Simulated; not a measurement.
# NH− (quartet): wave-function methods side by side at distance N1–H2 = 0.982 Å, 6-31++G**, part 2 of 2

Gaussian basis; 6-31++G**, core rule «outside noble gas», up to 1 orbitals frozen. The steps go on from the part before.

## 9. CASSCF and MRCISD+Q, 7 electrons in 5 orbitals

File in.yaml:

```yaml
crystal:
  periodic: [false, false, false]
  atoms:
    - {symbol: N, position_ang: [0.000000, 0.000000, 0.000000]}
    - {symbol: H, position_ang: [0.000000, 0.000000, 0.982000]}
basis:
  gaussian: {orbitals: "6-31++G**"}
total_charge: -1
magnetization: {spin_polarized: false, initial_magnetization: 3}
correlation: {method: fic_mrcisd_q, electrons: outside_noble_gas, active_space: {window: {electrons: 7, orbitals: 5}, shells: [{species: H, l: s, shell: 1}, {species: "N", l: s, shell: 2}, {species: "N", l: p, shell: 2}]}}
```

Launch:

```bash
$ dft run in.yaml --threads 1 --pin off --events-out ev --progress --plain --max-ram 2393MiB
```

What it wrote, shortened:

```text
Functional definition: HF
  name "HF"
  cite "Fock, Z. Phys. 61, 126 (1930) doi:10.1007/BF01340294"
  parent pbe
[...]
383 factors; integrals over basis functions are off by at most 8.3e-8 eV
[...]
a density is far from that of the atoms, so the factors are made again for it
389 factors; integrals over basis functions are off by at most 1.2e-7 eV
[...]
mean field -1494.29358797 eV, -54.9142764893 hartree, gradient 1.9e-6 eV, S^2 3.750000; 1 other end points of the search recorded, 0 dependent functions left out
reference -1494.29358797 eV, -54.9142764893 hartree; 6, 3 occupied and 19, 22 virtual orbitals, 389 factors
state -1494.29358797 eV, -54.9142764893 hartree
contracted CI cycle   1: correlation 0.00000000 eV, 0.0000000000 hartree, residual 1.82e1 eV
contracted CI cycle   2: correlation -3.49637724 eV, -0.1284894936 hartree, residual 2.47e0 eV
contracted CI cycle   3: correlation -3.58211800 eV, -0.1316404086 hartree, residual 5.85e-1 eV
contracted CI cycle   4: correlation -3.58788739 eV, -0.1318524296 hartree, residual 1.50e-1 eV
contracted CI cycle   5: correlation -3.58820145 eV, -0.1318639711 hartree, residual 3.47e-2 eV
contracted CI cycle   6: correlation -3.58821896 eV, -0.1318646148 hartree, residual 8.28e-3 eV
contracted CI cycle   7: correlation -3.58821986 eV, -0.1318646476 hartree, residual 1.82e-3 eV
contracted CI cycle   8: correlation -3.58821990 eV, -0.1318646493 hartree, residual 4.19e-4 eV
state -1494.29358797 eV, -54.9142764893 hartree; corrected -1498.05712675 eV, -55.0525839885 hartree
Total energy: -1498.05712675 eV, -55.0525839885 hartree
Checks for a lower state left out: starts, orbital_swaps
```

Wall time 0.42 s (1 thread of AMD EPYC 7B13, shared host).

From the report: 3 determinants; active occupations 2.00, 2.00, 1.00, 1.00, 1.00.

## 10. CASSCF and NEVPT4(SD), 7 electrons in 5 orbitals

File in.yaml:

```yaml
crystal:
  periodic: [false, false, false]
  atoms:
    - {symbol: N, position_ang: [0.000000, 0.000000, 0.000000]}
    - {symbol: H, position_ang: [0.000000, 0.000000, 0.982000]}
basis:
  gaussian: {orbitals: "6-31++G**"}
total_charge: -1
magnetization: {spin_polarized: false, initial_magnetization: 3}
correlation: {method: fic_nevpt4_sd, electrons: outside_noble_gas, active_space: {window: {electrons: 7, orbitals: 5}, shells: [{species: H, l: s, shell: 1}, {species: "N", l: s, shell: 2}, {species: "N", l: p, shell: 2}]}}
```

The command is unchanged.

What it wrote, shortened:

```text
Functional definition: HF
  name "HF"
  cite "Fock, Z. Phys. 61, 126 (1930) doi:10.1007/BF01340294"
  parent pbe
[...]
383 factors; integrals over basis functions are off by at most 8.3e-8 eV
[...]
a density is far from that of the atoms, so the factors are made again for it
389 factors; integrals over basis functions are off by at most 1.2e-7 eV
[...]
mean field -1494.29358797 eV, -54.9142764893 hartree, gradient 1.9e-6 eV, S^2 3.750000; 1 other end points of the search recorded, 0 dependent functions left out
reference -1494.29358797 eV, -54.9142764893 hartree; 6, 3 occupied and 19, 22 virtual orbitals, 389 factors
state -1494.29358797 eV, -54.9142764893 hartree
state -1494.29358797 eV, -54.9142764893 hartree; corrected -1497.96432420 eV, -55.0491735577 hartree
Total energy: -1497.96432420 eV, -55.0491735577 hartree
Checks for a lower state left out: starts, orbital_swaps
```

It took 0.42 s on 1 thread of AMD EPYC 7B13, shared host.

From the report: 3 determinants; active occupations 2.00, 2.00, 1.00, 1.00, 1.00.

## 11. CASSCF and NEVPT2, 7 electrons in 5 orbitals

File in.yaml:

```yaml
crystal:
  periodic: [false, false, false]
  atoms:
    - {symbol: N, position_ang: [0.000000, 0.000000, 0.000000]}
    - {symbol: H, position_ang: [0.000000, 0.000000, 0.982000]}
basis:
  gaussian: {orbitals: "6-31++G**"}
total_charge: -1
magnetization: {spin_polarized: false, initial_magnetization: 3}
correlation: {method: sc_nevpt2, electrons: outside_noble_gas, active_space: {window: {electrons: 7, orbitals: 5}, shells: [{species: H, l: s, shell: 1}, {species: "N", l: s, shell: 2}, {species: "N", l: p, shell: 2}]}}
```

The command is unchanged.

What it wrote, shortened:

```text
Functional definition: HF
  name "HF"
  cite "Fock, Z. Phys. 61, 126 (1930) doi:10.1007/BF01340294"
  parent pbe
[...]
383 factors; integrals over basis functions are off by at most 8.3e-8 eV
[...]
a density is far from that of the atoms, so the factors are made again for it
389 factors; integrals over basis functions are off by at most 1.2e-7 eV
[...]
mean field -1494.29358797 eV, -54.9142764893 hartree, gradient 1.9e-6 eV, S^2 3.750000; 1 other end points of the search recorded, 0 dependent functions left out
reference -1494.29358797 eV, -54.9142764893 hartree; 6, 3 occupied and 19, 22 virtual orbitals, 389 factors
state -1494.29358797 eV, -54.9142764893 hartree
state -1494.29358797 eV, -54.9142764893 hartree; corrected -1497.14753823 eV, -55.0191572268 hartree
Total energy: -1497.14753823 eV, -55.0191572268 hartree
Checks for a lower state left out: starts, orbital_swaps
```

Wall time 0.18 s (1 thread of AMD EPYC 7B13, shared host).

From the report: 3 determinants; active occupations 2.00, 2.00, 1.00, 1.00, 1.00.

## 12. Full CI

File in.yaml:

```yaml
crystal:
  periodic: [false, false, false]
  atoms:
    - {symbol: N, position_ang: [0.000000, 0.000000, 0.000000]}
    - {symbol: H, position_ang: [0.000000, 0.000000, 0.982000]}
basis:
  gaussian: {orbitals: "6-31++G**"}
total_charge: -1
magnetization: {spin_polarized: false, initial_magnetization: 3}
correlation: {method: fci, electrons: outside_noble_gas}
```

Launched as before.

What it wrote, shortened:

```text
Functional definition: HF
  name "HF"
  cite "Fock, Z. Phys. 61, 126 (1930) doi:10.1007/BF01340294"
  parent pbe
[...]
383 factors; integrals over basis functions are off by at most 8.3e-8 eV
[...]
a density is far from that of the atoms, so the factors are made again for it
389 factors; integrals over basis functions are off by at most 1.2e-7 eV
[...]
mean field -1494.29358797 eV, -54.9142764893 hartree, gradient 1.9e-6 eV, S^2 3.750000; 1 other end points of the search recorded, 0 dependent functions left out
[...]
1 core orbitals not correlated: weight in the atoms' cores, before any rotation towards them, 1.000 or more for the frozen orbitals, at most 0.000 for the correlated occupied ones
reference -1494.29358797 eV, -54.9142764893 hartree; 5, 2 occupied and 19, 22 virtual orbitals, 389 factors
state -1498.04589612 eV, -55.0521712703 hartree
Total energy: -1498.04589612 eV, -55.0521712703 hartree
```

Wall time 25 s (1 thread of AMD EPYC 7B13, shared host); peak memory 0.4 GiB.

From the report: 2,943,076 determinants, symmetry A2.

## 13. How many determinants matter

Natural occupations of the FCI state about the gap (report; correlated orbitals 1 to 10): 1.970, 1.959, 0.996, 0.993, 0.993, 0.027, 0.016, 0.009, 0.009, 0.006. The count of effectively unpaired electrons, Σ n²(2 − n)², is 3.01; a single determinant of this spin has 3.

## 14. All levels against the top one

The yardstick is full CI for this spin, exact in this basis with these frozen cores. Rows without a time are mean-field rows or come out of runs for another level: lower rungs of the coupled-cluster runs, CASSCF and MRCISD of the multireference runs, or the Hartree-Fock search. The times of RCCSD(T), UCCSD(T) include forces.

```tsv
method	energy from the lowest ROHF (kcal/mol)	from FCI (kcal/mol)	time
ROHF	0.00	+86.53	
UHF	-4.33	+82.20	
RMP2	-72.87	+13.66	
UMP2	-72.86	+13.67	
CISD	-83.09	+3.44	0.78 s
RCCSD	-84.95	+1.58	
UCCSD	-85.02	+1.51	
RCCSD(T)	-86.22	+0.31	0.7 s
UCCSD(T)	-86.26	+0.27	0.75 s
BCCD(T)	-86.22	+0.31	0.57 s
RCCSDT	-86.46	+0.07	
UCCSDT	-86.50	+0.03	
RCCSDT(Q)	-86.53	0.00	2.5 s
UCCSDT(Q)	-86.57	-0.04	2.4 s
CASSCF valence	0.00	+86.53	
NEVPT2 valence	-65.81	+20.72	0.18 s
NEVPT4(SD) valence	-84.65	+1.88	0.42 s
MRCISD valence	-82.75	+3.78	
MRCISD+Q valence	-86.79	-0.26	0.42 s
FCI	-86.53	0	25 s
```

Among the levels timed on like hardware and quicker than the yardstick, those that no quicker one beats, quickest first: NEVPT2 valence (0.18 s, +20.72 kcal/mol); MRCISD+Q valence (0.42 s, -0.26 kcal/mol); UCCSDT(Q) (2.4 s, -0.04 kcal/mol); RCCSDT(Q) (2.5 s, 0.00 kcal/mol). Runs this short are mostly start-up, so their order is noise.

## 15. Results

What follows sums up all 2 parts.

```
                         quantity                                                                                value
          FCI from the ROHF energy                                                                           -3.7523 eV
                    RMP2 from FCI                                                                      +13.66 kcal/mol
                    UMP2 from FCI                                                                      +13.67 kcal/mol
                   RCCSD from FCI                                                                       +1.58 kcal/mol
                RCCSD(T) from FCI                                                                       +0.31 kcal/mol
                UCCSD(T) from FCI                                                                       +0.27 kcal/mol
               RCCSDT(Q) from FCI                                                                        0.00 kcal/mol
               UCCSDT(Q) from FCI                                                                       -0.04 kcal/mol
          NEVPT2 valence from FCI                                                                      +20.72 kcal/mol
      NEVPT4(SD) valence from FCI                                                                       +1.88 kcal/mol
        MRCISD+Q valence from FCI                                                                       -0.26 kcal/mol
levels within 1 kcal/mol (43 meV)  RCCSD(T), UCCSD(T), BCCD(T), RCCSDT, UCCSDT, RCCSDT(Q), UCCSDT(Q), MRCISD+Q valence
                    T1 diagnostic                                                                                0.020
   effectively unpaired electrons                                                                                 3.01
```

RCCSD(T) lands +0.31 kcal/mol from the yardstick (0.4 % of the correlation energy). MRCISD+Q valence falls below full CI: the +Q correction isn't variational, and the cores differ from full CI's. One determinant dominates. Of the multireference levels listed MRCISD+Q valence comes nearest in total energy (-0.26 kcal/mol), which doesn't show that its space is the better one. These misses are within one basis, not against nature; the frozen cores of restricted and unrestricted runs differ, which can shift their rows. The highest orbital lies above zero: the basis alone holds the extra electron.

Levels on UHF freeze UHF's core orbitals, full CI those of ROHF, so the U rows can settle a little off it for that reason alone.

With open shells the CI space here admits some higher excitations, so it is larger than plain CISD.
